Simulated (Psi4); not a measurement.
**C2H2F2 (vinylidene fluoride) at TPSS/aug-cc-pVDZ**

What is the energy change on altering one bond length of C2H2F2 (vinylidene fluoride) at TPSS/aug-cc-pVDZ? 

The results are computed with Psi4 1.11.

2 further runs of the same task are left out: 2 set aside as unsound or not needed.

**What was measured.**

From NIST CCCBDB, for the gas: dipole moment 1.38 D.

The results are compared with them further down.

**1. Starting point**

C2H2F2 has 6 atoms, charge 0, and is taken as a singlet. As SMILES, `C=C(F)F`. The coordinates come from a PBE0-D4/def2-TZVP relaxation.

Bond lengths: C1–C2 1.315 Å, C2–F3 1.313 Å, C2–F4 1.313 Å, C1–H5 1.079 Å, C1–H6 1.079 Å. Angles: C1–C2–F3 125.2°, C1–C2–F4 125.2°, F3–C2–F4 109.6°, C2–C1–H5 119.7°, C2–C1–H6 119.7°, H5–C1–H6 120.6°.

**2. Energy and gradient at TPSS/aug-cc-pVDZ**

Contents of job.py:

```python
import psi4

psi4.set_memory('1600 MB')
psi4.set_num_threads(1)
psi4.set_output_file('psi4.out', False)

geom = psi4.geometry("""
C
C 1 1.314656
F 2 1.313242 1 125.18537
F 2 1.313249 3 109.62663 1 179.9995
H 1 1.078669 2 119.68351 3 -179.99828
H 1 1.078712 5 120.63326 2 -179.99501
units angstrom
symmetry c1
no_reorient
no_com
""")

psi4.set_options({
    'puream': True,
    'e_convergence': 1e-09,
    'd_convergence': 1e-08,
    'scf_type': 'pk',
    'dft_radial_points': 99,
    'dft_spherical_points': 590,
})

result = psi4.gradient('tpss/aug-cc-pVDZ')
print('gradient / Eh bohr^-1')
print(result.np.round(6))
```

The run is started by

```bash
$ python job.py
```

psi4.out (excerpt; [...] marks lines left out):

```text
[...]
  Running in c1 symmetry.
[...]
  Nuclear repulsion =  118.253193135146773
[...]
  Multiplicity = 1
[...]
  Nalpha       = 16
  Nbeta        = 16
[...]
    Number of basis functions: 110
[...]
   @RKS iter   1:  -276.79386630574464   -2.63725e-02   7.31445e-03 ADIIS/DIIS
[...]
   @RKS iter  11:  -277.13239371610427   -7.38964e-13   3.73065e-09 DIIS
[...]
    Orbital Energies [Eh]
    ---------------------
    Doubly Occupied:
       1A    -24.481741     2A    -24.481732     3A    -10.167700
       4A    -10.009355     5A     -1.229472     6A     -1.169310
       7A     -0.734955     8A     -0.597648     9A     -0.539033
      10A     -0.480865    11A     -0.478824    12A     -0.407824
      13A     -0.399442    14A     -0.390427    15A     -0.368455
      16A     -0.238884
[...]
  @RKS Final Energy:  -277.13239371610427
   => Energetics <=
    Nuclear Repulsion Energy =            118.2531931351467733
    One-Electron Energy =                -616.1576316908131048
    Two-Electron Energy =                 253.3008081161399332
    DFT Exchange-Correlation Energy =     -32.5287632765778483
    Empirical Dispersion Energy =           0.0000000000000000
    VV10 Nonlocal Energy =                  0.0000000000000000
    Total Energy =                       -277.1323937161042750
[...]
 Multipole Moments:
 ------------------------------------------------------------------------------------
     Multipole            Electronic (a.u.)      Nuclear  (a.u.)        Total (a.u.)
 ------------------------------------------------------------------------------------
 L = 1.  Multiply by 2.5417464519 to convert [e a0] to [Debye]
 Dipole X            :         -0.0000581            0.0000859            0.0000279
 Dipole Y            :          0.0000122           -0.0000102            0.0000020
 Dipole Z            :          4.4413982           -4.8925059           -0.4511077
 Magnitude           :                                                    0.4511077
[...]
  -Total Gradient:
     Atom            X                  Y                   Z
    ------   -----------------  -----------------  -----------------
       1       -0.000003572227     0.000021483477     0.015100111859
       2        0.000000647093    -0.000000163179     0.007770193533
       3       -0.000000114434     0.021597312834    -0.015309522782
       4        0.000000571227    -0.021591602082    -0.015301598454
       5        0.000001032275    -0.005086682780     0.003863701849
       6        0.000001436171     0.005059800269     0.003846879955
[...]
```

Standard output:

```text
gradient / Eh bohr^-1
[[-4.0000e-06  2.1000e-05  1.5100e-02]
 [ 1.0000e-06 -0.0000e+00  7.7700e-03]
 [-0.0000e+00  2.1597e-02 -1.5310e-02]
 [ 1.0000e-06 -2.1592e-02 -1.5302e-02]
 [ 1.0000e-06 -5.0870e-03  3.8640e-03]
 [ 1.0000e-06  5.0600e-03  3.8470e-03]]
```

Run time: 53 s. Hardware: 1 thread of Intel Xeon Platinum 8488C (Sapphire Rapids), shared host; peak memory 0.55 GiB.

**3. The distorted shape: a single-point energy at TPSS/aug-cc-pVDZ**

Contents of calc.in:

```
memory 1600 MB

molecule system {
  0 1
  C
  C 1 1.314656
  F 2 1.7072 1 125.18535
  F 2 1.313249 1 125.188 3 -179.99944
  H 1 1.078669 2 119.68351 4 0.00229
  H 1 1.078712 5 120.63326 2 -179.99501
  units angstrom
  symmetry c1
  no_reorient
  no_com
}

set reference rks
set puream true
set e_convergence 1e-09
set d_convergence 1e-08
set scf_type pk
set dft_radial_points 99
set dft_spherical_points 590

energy_value, wavefunction = energy("tpss/aug-cc-pVDZ", return_wfn=True)
oeprop(wavefunction, "MULLIKEN_CHARGES", "WIBERG_LOWDIN_INDICES", "QUADRUPOLE")
```

The run is started by

```bash
$ psi4 -n 1 calc.in calc.out
```

calc.out (excerpt; [...] marks lines left out):

```text
[...]
  Running in c1 symmetry.
[...]
  Nuclear repulsion =  108.618774802423445
[...]
  Multiplicity = 1
[...]
  Nalpha       = 16
  Nbeta        = 16
[...]
    Number of basis functions: 110
[...]
   @RKS iter   1:  -276.77209110316517   -3.26721e-01   7.06342e-03 DIIS/ADIIS
[...]
   @RKS iter  12:  -277.08700505005999   -4.20641e-12   3.04785e-09 DIIS
[...]
  @RKS Final Energy:  -277.08700505005999
   => Energetics <=
    Nuclear Repulsion Energy =            108.6187748024234452
    One-Electron Energy =                -597.2283405296575438
    Two-Electron Energy =                 243.8919266851924590
    DFT Exchange-Correlation Energy =     -32.3693660080183534
    Empirical Dispersion Energy =           0.0000000000000000
    VV10 Nonlocal Energy =                  0.0000000000000000
    Total Energy =                       -277.0870050500599859
[...]
 Multipole Moments:
 ------------------------------------------------------------------------------------
     Multipole            Electronic (a.u.)      Nuclear  (a.u.)        Total (a.u.)
 ------------------------------------------------------------------------------------
 L = 1.  Multiply by 2.5417464519 to convert [e a0] to [Debye]
 Dipole X            :         -0.0000596            0.0000857            0.0000260
 Dipole Y            :          0.2749462            0.3026054            0.5775516
 Dipole Z            :          4.1391077           -5.1058613           -0.9667536
 Magnitude           :                                                    1.1261343
 L = 2.  Multiply by 1.3450342976 to convert [e a0^2] to [Debye ang]
 Quadrupole XX       :        -17.0232431            0.0000000          -17.0232430
 Quadrupole XY       :          0.0004339           -0.0004466           -0.0000127
[...]
  Mulliken Charges: (a.u.)
   Center  Symbol    Alpha    Beta     Spin     Total
       1     C     2.67380  2.67380  0.00000  0.65239
       2     C     2.62425  2.62425  0.00000  0.75150
       3     F     4.73134  4.73134  0.00000 -0.46268
       4     F     4.67699  4.67699  0.00000 -0.35398
       5     H     0.66159  0.66159  0.00000 -0.32317
       6     H     0.63203  0.63203  0.00000 -0.26405
   Total alpha = 16.00000, Total beta = 16.00000, Total charge = -0.00000
  Wiberg Bond Indices using Orthogonal Lowdin Orbitals:
[...]
```

Wall time 44 s (1 thread of Intel Xeon Platinum 8488C (Sapphire Rapids), shared host); peak memory 0.55 GiB.

**4. What came out**

Level: TPSS/aug-cc-pVDZ.

| quantity | value |
| --- | --- |
| first shape: total energy | -277.13239 Eh |
| first shape: dipole moment | 1.15 D |
| first shape: HOMO energy | -6.50 eV |
| first shape: LUMO energy | -0.50 eV |
| first shape: HOMO–LUMO gap | 6.00 eV |
| first shape: largest force on an atom | 1.361 eV/Å |
| distorted shape: total energy | -277.08701 Eh |
| distorted shape: dipole moment | 2.86 D |
| distorted shape: HOMO energy | -7.30 eV |
| distorted shape: LUMO energy | -2.62 eV |
| distorted shape: HOMO–LUMO gap | 4.68 eV |
| energy change with the C2–F3 bond stretched from 1.313 to 1.707 Å | 1.235 eV |

In words: With the C2–F3 bond stretched from 1.313 to 1.707 Å the energy rises by 1.24 eV (28 kcal/mol). The first shape isn't relaxed at this level, so the change isn't measured from a minimum. The largest force (first shape) is 1.36 eV/Å: the shape isn't a stationary point for this species at this level. The measured dipole moment is 1.38 D (NIST CCCBDB); the computed value is 0.23 D (17 %) too low. Mulliken charges (distorted shape) run from -0.46 on F3 to +0.75 on C2; in a basis this large or diffuse they mean little.
